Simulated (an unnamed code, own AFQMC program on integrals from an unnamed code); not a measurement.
**C2H5O (doublet): AFQMC on the coupled-cluster ladder as a free ligand, def2-TZVP**

Aim: compute C2H5O (doublet) with auxiliary-field quantum Monte Carlo on the same integrals as coupled cluster, and set the energies side by side.

Method: def2-TZVP, frozen cores; program: unnamed code, Gaussian basis, and an in-house AFQMC program on its integrals; all values are calculated.

To be run: PBE (unrestricted); CCSD(T) on UHF; r2SCAN (unrestricted); PBE0 (unrestricted); B3LYP (unrestricted); wB97M-V (unrestricted); B2PLYP (unrestricted); Phaseless AFQMC, CISD trial on UHF; Phaseless AFQMC, single-determinant trial on UHF.

### 1 What is computed

The geometry is a PBE0/def2-SVP stationary point (not a proven minimum).

8 atoms, charge 0, spin multiplicity 2.

Atoms are counted from 1 here; the program's logs count them from 0.

Bond lengths: C1–C2 1.519 Å, C1–H4 1.100 Å, C1–H5 1.101 Å, C1–H6 1.100 Å, C2–O3 1.351 Å, C2–H7 1.118 Å, C2–H8 1.117 Å. Angles: C2–C1–H4 110.4°, C2–C1–H5 111.2°, C2–C1–H6 110.6°, H4–C1–H5 108.4°, H4–C1–H6 107.9°, H5–C1–H6 108.2°, C1–C2–O3 116.2°, C1–C2–H7 111.2°, C1–C2–H8 111.7°, O3–C2–H7 106.7°, O3–C2–H8 108.2°, H7–C2–H8 101.7°.

### 2 PBE (unrestricted)

The input, in.yaml:

```yaml
crystal:
  periodic: [false, false, false]
  atoms:
    - {symbol: C, position_ang: [-1.130984, 1.589688, 0.277063]}
    - {symbol: C, position_ang: [-0.152133, 0.429852, 0.341283]}
    - {symbol: O, position_ang: [-0.123753, -0.387829, -0.733841]}
    - {symbol: H, position_ang: [-2.155661, 1.219668, 0.122926]}
    - {symbol: H, position_ang: [-1.110629, 2.179591, 1.206556]}
    - {symbol: H, position_ang: [-0.883076, 2.258592, -0.560876]}
    - {symbol: H, position_ang: [-0.349935, -0.217056, 1.230812]}
    - {symbol: H, position_ang: [0.889171, 0.779594, 0.541578]}
basis:
  gaussian: {orbitals: def2-TZVP}
magnetization: {spin_polarized: true, initial_magnetization: 1}
hamiltonian: {xc: {name: PBE}}
output: {orbitals: {seedname: orbitals}}
```

Launch:

```
> dft run in.yaml --threads 1 --pin off --events-out ev --progress --plain --max-ram 5120MiB --backend cpu
```

The program printed:

```text
Functional definition: PBE
  name "PBE"
  cite "Perdew, Burke & Ernzerhof, Phys. Rev. Lett. 77, 3865 (1996) doi:10.1103/PhysRevLett.77.3865"
  parent pbe
  parameter kappa = 0.804
  parameter beta = 0.06672455060314922
  exchange = pbe_x(kappa = kappa, mu = beta*pi^2/3)
  correlation = pbe_c(beta = beta)
731 factors; their error is unknown
mean field evaluation 1: about -4188.2469 eV, gradient 4.4e1 eV
mean field evaluation 2: about -4173.9579 eV, gradient 6.5e1 eV
mean field evaluation 4: about -4196.7555 eV, gradient 9.1e0 eV
mean field evaluation 8: about -4197.0601 eV, gradient 1.9e-1 eV
mean field evaluation 16: about -4197.0347 eV, gradient 5.1e-3 eV
mean field evaluation 32: about -4196.9473 eV, gradient 3.1e-1 eV
mean field -4197.03471016 eV, -154.2381807459 hartree, gradient 3.2e-6 eV, S^2 0.752671; 3 other end points of the search recorded, 0 dependent functions left out
reference -4197.03474462 eV, -154.2381820124 hartree; 13, 12 occupied and 110, 111 virtual orbitals, 731 factors
Total energy: -4197.03474462 eV, -154.2381820124 hartree
```

Wall time 4.1 s (1 thread of AMD EPYC 7R13 (Zen 3), shared host); peak memory 0.74 GiB.

From the report: ⟨S²⟩ of the determinant 0.753 (pure doublet: 0.75).

### 3 CCSD(T) on UHF

Changes to in.yaml since step 2:

```diff
@@ -14,3 +14,2 @@
 magnetization: {spin_polarized: true, initial_magnetization: 1}
-hamiltonian: {xc: {name: PBE}}
-output: {orbitals: {seedname: orbitals}}
+correlation: {method: ccsd_t, electrons: outside_noble_gas, hamiltonian_folder: ham}
```

Launch:

```
> dft run in.yaml --threads 1 --pin off --events-out ev --progress --plain --max-ram 15360MiB --backend cuda --devices 0, --max-vram 18GiB
```

The program printed, shortened:

```text
Functional definition: HF
  name "HF"
  cite "Fock, Z. Phys. 61, 126 (1930) doi:10.1007/BF01340294"
  parent pbe
[...]
851 factors; integrals over basis functions are off by at most 1.2e-3 eV
[...]
mean field -4177.53076189 eV, -153.5214238675 hartree, gradient 2.5e-6 eV, S^2 0.760481; 5 other end points of the search recorded, 0 dependent functions left out
determinant -4177.53076189 eV, -153.5214238675 hartree, with singles and doubles -4193.07292077 eV, -154.0925876715 hartree
determinant -4177.39016002 eV, -153.5162568440 hartree, with singles and doubles -4192.89236101 eV, -154.0859522225 hartree
determinant -4177.53076189 eV, -153.5214238675 hartree, with singles and doubles -4192.98931698 eV, -154.0895152888 hartree
determinant -4177.39016002 eV, -153.5162568440 hartree, with singles and doubles -4192.80428457 eV, -154.0827154730 hartree
3 core orbitals not correlated: weight in the atoms' cores, before any rotation towards them, 1.000 or more for the frozen orbitals, at most 0.000 for the correlated occupied ones
reference -4177.53076189 eV, -153.5214238675 hartree; 10, 9 occupied and 110, 111 virtual orbitals, 851 factors
second order -14.33052714 eV of doubles, -0.00000000 eV of singles
cycle   1  -15.45855503 eV  change    5.5e-8 eV  update   4.8e-6
perturbative correction -0.52906294 eV, -0.0194427045 hartree
Total energy: -4193.51837987 eV, -154.1089579913 hartree
```

It took 9 s on 1 × NVIDIA H100 80GB HBM3 with 1 thread of AMD EPYC 7R13 (Zen 3), shared host; peak host memory 0.89 GiB.

From the report: ⟨S²⟩ of the determinant 0.760 (pure doublet: 0.75); correlation -15.9876 eV; T1 0.019; largest double amplitude 0.02.

This run also writes the integrals to the folder ham.

### 4 r2SCAN (unrestricted)

Changes to in.yaml since step 3:

```diff
@@ -14,2 +14,2 @@
 magnetization: {spin_polarized: true, initial_magnetization: 1}
-correlation: {method: ccsd_t, electrons: outside_noble_gas, hamiltonian_folder: ham}
+hamiltonian: {xc: {name: r2SCAN}}
```

Launch:

```
> dft run in.yaml --threads 1 --pin off --events-out ev --progress --plain --max-ram 5120MiB --backend cpu
```

The program printed:

```text
Functional definition: r2SCAN
  name "r2SCAN"
  cite "Furness, Kaplan, Ning, Perdew & Sun, J. Phys. Chem. Lett. 11, 8208 (2020) doi:10.1021/acs.jpclett.0c02405"
  cite "Furness, Kaplan, Ning, Perdew & Sun, J. Phys. Chem. Lett. 11, 9248 (2020) doi:10.1021/acs.jpclett.0c03077"
  parent r2scan
  parameter k0 = 0.174
  parameter k1 = 0.065
  parameter a1 = 4.9479
  exchange = r2scan_x(k0 = k0, k1 = k1, a1 = a1)
  correlation = r2scan_c
731 factors; their error is unknown
mean field evaluation 1: about -4192.7605 eV, gradient 4.0e1 eV
mean field evaluation 2: about -4188.4779 eV, gradient 4.8e1 eV
mean field evaluation 4: about -4199.8794 eV, gradient 3.3e0 eV
mean field evaluation 8: about -4199.9287 eV, gradient 1.1e-1 eV
mean field evaluation 16: about -4199.9021 eV, gradient 3.5e-3 eV
mean field evaluation 32: about -4199.9021 eV, gradient 1.6e-6 eV
mean field -4199.90212549 eV, -154.3435563160 hartree, gradient 1.6e-6 eV, S^2 0.755462; 3 other end points of the search recorded, 0 dependent functions left out
reference -4199.90213608 eV, -154.3435567048 hartree; 13, 12 occupied and 110, 111 virtual orbitals, 731 factors
Total energy: -4199.90213608 eV, -154.3435567048 hartree
```

Wall time 11 s (1 thread of AMD EPYC 7R13 (Zen 3), shared host); peak memory 0.74 GiB.

From the report: ⟨S²⟩ of the determinant 0.755 (pure doublet: 0.75).

### 5 PBE0 (unrestricted)

Changes to in.yaml since step 4:

```diff
@@ -14,2 +14,3 @@
 magnetization: {spin_polarized: true, initial_magnetization: 1}
-hamiltonian: {xc: {name: r2SCAN}}
+hamiltonian: {xc: {name: PBE0}}
+output: {orbitals: {seedname: orbitals}}
```

Same command.

The program printed:

```text
Functional definition: PBE0
  name "PBE0"
  cite "Adamo & Barone, J. Chem. Phys. 110, 6158 (1999) doi:10.1063/1.478522"
  cite "Perdew, Burke & Ernzerhof, Phys. Rev. Lett. 77, 3865 (1996) doi:10.1103/PhysRevLett.77.3865"
  parent pbe
  parameter a = 0.25
  parameter kappa = 0.804
  parameter beta = 0.06672455060314922
  exchange = (1 - a)*pbe_x(kappa = kappa, mu = beta*pi^2/3) + a*exact_x
  correlation = pbe_c(beta = beta)
731 factors; their error is unknown
mean field evaluation 1: about -4191.9785 eV, gradient 3.5e1 eV
mean field evaluation 2: about -4190.8882 eV, gradient 3.8e1 eV
mean field evaluation 4: about -4197.3794 eV, gradient 2.7e0 eV
mean field evaluation 8: about -4197.4096 eV, gradient 7.5e-2 eV
mean field evaluation 16: about -4197.4031 eV, gradient 4.3e-3 eV
mean field evaluation 32: about -4197.3208 eV, gradient 2.8e-1 eV
mean field -4197.40312020 eV, -154.2517195652 hartree, gradient 4.5e-6 eV, S^2 0.754504; 2 other end points of the search recorded, 0 dependent functions left out
reference -4197.40314487 eV, -154.2517204720 hartree; 13, 12 occupied and 110, 111 virtual orbitals, 731 factors
Total energy: -4197.40314487 eV, -154.2517204720 hartree
```

It took 7.5 s on 1 thread of AMD EPYC 7R13 (Zen 3), shared host; peak memory 1.6 GiB.

From the report: ⟨S²⟩ of the determinant 0.755 (pure doublet: 0.75).

### 6 B3LYP (unrestricted)

Changes to in.yaml since step 5:

```diff
@@ -14,3 +14,2 @@
 magnetization: {spin_polarized: true, initial_magnetization: 1}
-hamiltonian: {xc: {name: PBE0}}
-output: {orbitals: {seedname: orbitals}}
+hamiltonian: {xc: {name: B3LYP}}
```

The command is unchanged.

The program printed, shortened:

```text
Functional definition: B3LYP
  name "B3LYP"
  cite "Stephens, Devlin, Chabalowski & Frisch, J. Phys. Chem. 98, 11623 (1994) doi:10.1021/j100096a001"
  cite "Becke, Phys. Rev. A 38, 3098 (1988) doi:10.1103/PhysRevA.38.3098"
  cite "Lee, Yang & Parr, Phys. Rev. B 37, 785 (1988) doi:10.1103/PhysRevB.37.785"
  cite "Vosko, Wilk & Nusair, Can. J. Phys. 58, 1200 (1980) doi:10.1139/p80-159"
[...]
731 factors; their error is unknown
[...]
mean field -4202.46280461 eV, -154.4376595377 hartree, gradient 3.7e-6 eV, S^2 0.754020; 2 other end points of the search recorded, 0 dependent functions left out
reference -4202.46303318 eV, -154.4376679377 hartree; 13, 12 occupied and 110, 111 virtual orbitals, 731 factors
Total energy: -4202.46303318 eV, -154.4376679377 hartree
```

Wall time 7 s (1 thread of AMD EPYC 7R13 (Zen 3), shared host); peak memory 1.8 GiB.

From the report: ⟨S²⟩ of the determinant 0.754 (pure doublet: 0.75).

### 7 wB97M-V (unrestricted)

Changes to in.yaml since step 6:

```diff
@@ -14,2 +14,3 @@
 magnetization: {spin_polarized: true, initial_magnetization: 1}
-hamiltonian: {xc: {name: B3LYP}}
+hamiltonian: {xc: {name: wB97M-V}}
+output: {orbitals: {seedname: orbitals}}
```

Launched as before.

The program printed, shortened:

```text
Functional definition: wB97M-V
  name "wB97M-V"
  cite "Mardirossian & Head-Gordon, J. Chem. Phys. 144, 214110 (2016) doi:10.1063/1.4952647"
  cite "Becke, J. Chem. Phys. 107, 8554 (1997) doi:10.1063/1.475007"
  cite "Vydrov & Van Voorhis, J. Chem. Phys. 133, 244103 (2010) doi:10.1063/1.3521275"
  # Of w^i u^j: cxij and so on, Table III.
[...]
  gx(w, u) = 1 - cx + cx01*u + cx10*w
  gss(w, u) = css00 + css04*u^4 + css10*w + css20*w^2 + css43*w^4*u^3
  gos(w, u) = cos00 + cos10*w + (cos20 + cos21*u)*w^2 + (cos60 + cos61*u)*w^6
[...]
      + integral(e_c_pw_mod_opposite_spin*gos(b97_w_opposite, b97_u_opposite)) + vv10(b, c)
731 factors; their error is unknown
210 factors; integrals over basis functions are off by at most 1.1e-5 eV
[...]
mean field -4200.21274246 eV, -154.3549712788 hartree, gradient 6.4e-6 eV, S^2 0.753889; 2 other end points of the search recorded, 0 dependent functions left out
reference -4200.21278027 eV, -154.3549726686 hartree; 13, 12 occupied and 110, 111 virtual orbitals, 731 factors
Total energy: -4200.21278027 eV, -154.3549726686 hartree
```

Wall time 24 s (1 thread of AMD EPYC 7R13 (Zen 3), shared host); peak memory 1.8 GiB.

From the report: ⟨S²⟩ of the determinant 0.754 (pure doublet: 0.75).

### 8 B2PLYP (unrestricted)

Changes to in.yaml since step 7:

```diff
@@ -14,3 +14,3 @@
 magnetization: {spin_polarized: true, initial_magnetization: 1}
-hamiltonian: {xc: {name: wB97M-V}}
-output: {orbitals: {seedname: orbitals}}
+hamiltonian: {xc: {name: B2PLYP}}
+correlation: {electrons: outside_noble_gas}
```

Same command.

The program printed, shortened:

```text
Functional definition: B2PLYP
  name "B2PLYP"
  cite "Grimme, J. Chem. Phys. 124, 034108 (2006) doi:10.1063/1.2148954"
  cite "Becke, Phys. Rev. A 38, 3098 (1988) doi:10.1103/PhysRevA.38.3098"
  cite "Lee, Yang & Parr, Phys. Rev. B 37, 785 (1988) doi:10.1103/PhysRevB.37.785"
[...]
851 factors; integrals over basis functions are off by at most 1.2e-3 eV
[...]
mean field -4193.92834597 eV, -154.1240239678 hartree, gradient 5.5e-6 eV, S^2 0.756622; 2 other end points of the search recorded, 0 dependent functions left out
3 core orbitals not correlated: weight in the atoms' cores, before any rotation towards them, 1.000 or more for the frozen orbitals, at most 0.000 for the correlated occupied ones
reference -4193.92848848 eV, -154.1240292050 hartree; 10, 9 occupied and 110, 111 virtual orbitals, 851 factors
second order -17.42845127 eV of doubles, -0.00000000 eV of singles
Total energy: -4198.63417033 eV, -154.2969598230 hartree
```

Run time: 9.5 s. Hardware: 1 thread of AMD EPYC 7R13 (Zen 3), shared host; peak memory 1.8 GiB.

From the report: ⟨S²⟩ of the determinant 0.757 (pure doublet: 0.75).

### 9 Phaseless AFQMC, CISD trial on UHF

It reads the integrals that the CCSD(T) run on this determinant wrote.

Launch:

```
> afqmc ham --method phaseless --trial cisd --walkers 800 --populations 20 --least-time 60 --time-step 0.005 --steps-per-block 50 --equilibration-blocks 28 --max-blocks 4000 --target-error 0.00016 --factor-cut 1e-05 --start spin_pure --seed 9181 --release-times 0.24,0.5,1 --release-step 0.02 --release-every 4 --taylor-order 6
```

The program printed:

```text
orbitals 120  electrons 10 9  factors 851 of 851
reference energy -153.52142387 Eh
CCSD correlation -0.56809149 Eh in 19 cycles, weight of the determinant in the CISD state 0.8369
energy of the start -154.088904 Eh
 block  time / (1/Eh)  mean weight  energy / Eh
     1     0.250  0.9975  -154.078508
     2     0.500  0.9998  -154.090341
     3     0.750  0.9988  -154.097107
     4     1.000  0.9999  -154.103561
     5     1.250  1.0008  -154.103927
     6     1.500  0.9979  -154.107119
     7     1.750  1.0002  -154.107214
     8     2.000  1.0001  -154.110865
     9     2.250  0.9995  -154.111990
    10     2.500  0.9997  -154.111892
    11     2.750  1.0008  -154.112276
    16     4.000  1.0008  -154.111116
    21     5.250  0.9993  -154.109337
    26     6.500  1.0000  -154.107886
    31     7.750  0.9994  -154.110080
    36     9.000  1.0007  -154.107908
    41    10.250  0.9992  -154.110113
    46    11.500  1.0009  -154.107032
    51    12.750  1.0012  -154.111813
    56    14.000  1.0005  -154.113504
    61    15.250  0.9998  -154.112017
    66    16.500  1.0013  -154.112345
    71    17.750  0.9991  -154.108571
    76    19.000  1.0000  -154.110040
    81    20.250  1.0003  -154.108965
    86    21.500  1.0004  -154.111759
    91    22.750  0.9991  -154.106600
    96    24.000  1.0003  -154.108587
   101    25.250  1.0005  -154.113093
   106    26.500  1.0000  -154.110346
   111    27.750  1.0003  -154.108193
   116    29.000  1.0010  -154.109366
   121    30.250  1.0003  -154.105636
   126    31.500  0.9996  -154.107753
   131    32.750  0.9997  -154.112933
   136    34.000  1.0011  -154.108547
   141    35.250  0.9994  -154.107523
   146    36.500  0.9998  -154.108264
   151    37.750  0.9995  -154.108943
   156    39.000  1.0006  -154.111247
   161    40.250  0.9990  -154.108004
   166    41.500  1.0001  -154.108394
   171    42.750  1.0009  -154.110725
   176    44.000  1.0013  -154.111659
   181    45.250  0.9994  -154.109553
   186    46.500  1.0000  -154.108244
   191    47.750  0.9993  -154.104266
   196    49.000  1.0013  -154.111191
   201    50.250  1.0004  -154.111579
   206    51.500  1.0005  -154.111642
   211    52.750  1.0015  -154.107001
error from the spread of 20 populations
released: time / (1/Eh)  energy / Eh  error  mean overlap
  0.24  -154.110252  0.000344  0.9957
  0.50  -154.110529  0.000239  0.9894
  1.00  -154.110859  0.000412  0.9790
energy -154.109921 +/- 0.000302 Eh
```

Hardware: 1 × NVIDIA H100 80GB HBM3 with 2 threads of AMD EPYC 7R13 (Zen 3), shared host.

Energy -4193.5446 ± 0.0082 eV. Caveats: constraint bias not in the error; error above the target.

### 10 Phaseless AFQMC, single-determinant trial on UHF

It reads the integrals that the CCSD(T) run on this determinant wrote.

Launch:

```
> afqmc ham --method phaseless --trial hf --walkers 800 --populations 10 --least-time 40 --time-step 0.005 --steps-per-block 20 --equilibration-blocks 112 --max-blocks 4000 --target-error 0.00078 --factor-cut 1e-05 --start spin_pure --seed 7365 --taylor-order 6
```

The program printed:

```text
orbitals 120  electrons 10 9  factors 851 of 851
reference energy -153.52142387 Eh
CCSD correlation -0.56809149 Eh in 19 cycles, weight of the determinant in the CISD state 0.8369
energy of the start -153.521728 Eh
 block  time / (1/Eh)  mean weight  energy / Eh
     1     0.100  1.0029  -153.711778
     2     0.200  1.0042  -153.835443
     3     0.300  1.0049  -153.908418
     4     0.400  1.0058  -153.959820
     5     0.500  1.0047  -153.995348
     6     0.600  1.0022  -154.007090
     7     0.700  1.0021  -154.026771
     8     0.800  1.0007  -154.038810
     9     0.900  0.9998  -154.051538
    10     1.000  1.0011  -154.067239
    22     2.200  1.0015  -154.097667
    43     4.300  1.0002  -154.117090
    64     6.400  0.9991  -154.110902
    85     8.500  0.9999  -154.110656
   106    10.600  0.9990  -154.101470
   127    12.700  1.0007  -154.126349
   148    14.800  1.0004  -154.089392
   169    16.900  0.9987  -154.117694
   190    19.000  1.0004  -154.125394
   211    21.100  1.0002  -154.115867
   232    23.200  0.9995  -154.107451
   253    25.300  1.0005  -154.120896
   274    27.400  0.9985  -154.124266
   295    29.500  1.0007  -154.107703
   316    31.600  1.0004  -154.105059
   337    33.700  1.0001  -154.112959
   358    35.800  1.0017  -154.117738
   379    37.900  0.9996  -154.105392
   400    40.000  1.0003  -154.100677
   421    42.100  1.0007  -154.135051
   442    44.200  1.0004  -154.102222
   463    46.300  0.9987  -154.117291
   484    48.400  1.0001  -154.099771
   505    50.500  1.0008  -154.137637
   526    52.600  0.9987  -154.109345
   547    54.700  0.9981  -154.092208
   568    56.800  1.0012  -154.123553
   589    58.900  0.9978  -154.093907
   610    61.000  1.0002  -154.122126
   631    63.100  1.0001  -154.106420
   652    65.200  0.9994  -154.134655
   673    67.300  0.9998  -154.120318
   694    69.400  0.9990  -154.125893
   715    71.500  1.0006  -154.107596
   736    73.600  1.0000  -154.097129
   757    75.700  0.9992  -154.104651
   778    77.800  1.0005  -154.099764
   799    79.900  1.0001  -154.106699
   820    82.000  1.0005  -154.110012
   841    84.100  1.0016  -154.097337
error from the spread of 10 populations
energy -154.111713 +/- 0.001166 Eh
```

Energy -4193.5933 ± 0.0317 eV. Caveats: constraint bias not in the error.

### 11 All levels side by side

On the UHF determinant, counted from CCSD(T) (a yardstick, not exact):

```
                                                             level  energy (eV)  from CCSD(T) (kJ/mol)  statistical error (kJ/mol)
                                                                HF   -4177.5308                +1542.6
                                                               MP2   -4191.8613                 +159.9
                                                              CCSD   -4192.9893                  +51.0
                                                           CCSD(T)   -4193.5184                    0.0
              Phaseless AFQMC, CISD trial, step 0.005, 800 walkers   -4193.5446                   -2.5                         0.8
Phaseless AFQMC, single-determinant trial, step 0.005, 800 walkers   -4193.5933                   -7.2                         3.1
```

The functionals' totals stand on their own zeros and serve differences with other points: PBE -4197.035 eV; r2SCAN -4199.902 eV; PBE0 -4197.403 eV; B3LYP -4202.463 eV; wB97M-V -4200.213 eV; B2PLYP -4198.634 eV.

### 12 Outcome

| quantity | value |
| --- | --- |
| Phaseless AFQMC, CISD trial on UHF from CCSD(T) | -2.5 ± 0.8 kJ/mol |
| Phaseless AFQMC, single-determinant trial on UHF from CCSD(T) | -7.2 ± 3.1 kJ/mol |

**Reading.** On UHF the phaseless walk with the CISD trial lies -2.5 kJ/mol from CCSD(T), 3 times its error bar. Error bars are statistical and leave out the constraint, the time step and what remains of the start.
